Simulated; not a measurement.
According to plane-wave PAW LDA, Cr in the bcc (W type) structure (Im-3m) relaxes to a = 2.788 Å.

Electronic character: metallic (no gap). The magnetic state found is non-magnetic (starting moments vanished).

Measured, for comparison: a (Å) 2.877 [static lattice; 0 K; as given in H. Levämäki, M. P. J. Punkkinen, K. Kokko et al., Physical Review B (2014), arXiv:1402.3671] against 2.788. The calculation is for a static lattice.

Symmetry was held in the LDA relaxation. The workflow began spin-polarised and lost its moments. Textbook magnetic order: a spin-density-wave antiferromagnet.

Potentials: the earlier of the program's two PAW sets. The files were generated under PBE; for other functionals the program regenerates the frozen cores, and for LDA and PBEsol the local potential too.
